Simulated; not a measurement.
In HSE06 (plane waves, PAW), BN in the zinc blende structure (F-43m) relaxes to a = 3.596 Å. N has 4 nearest neighbours from 1.56 Å (tetrahedral); B has 4 nearest neighbours from 1.56 Å (tetrahedral).

It is gapped at this level: 5.81 eV (indirect). The valence maximum lies at Γ and the conduction minimum at X (3 equivalent valleys).

An equation-of-state fit gives a bulk modulus of 404 GPa. Bader charges are N -2.24, B +2.24 e.

Measured, for comparison: gap (eV) 6.20 [room temperature; 300 K; as given in arXiv:1206.3780] against 5.81; a (Å) 3.593 [static lattice; 0 K; as given in Tamar Goldzak, Xiao Wang, Hong-Zhou Ye et al., The Journal of Chemical Physics (2022), arXiv:2208.04865] against 3.596; B₀ (GPa) 410 [static lattice; 0 K; as given in Daniel Mejia-Rodriguez, S. B. Trickey, Physical review. B. (2018), arXiv:1807.09216] against 404. The calculation is for a static lattice.

Symmetry was held in the HSE06 relaxation. The hybrid was solved on a coarse mesh, the path and, where they were found, the r²SCAN edge points; its band edges are the extreme levels among these.

Potentials: the later of the program's two PAW sets.
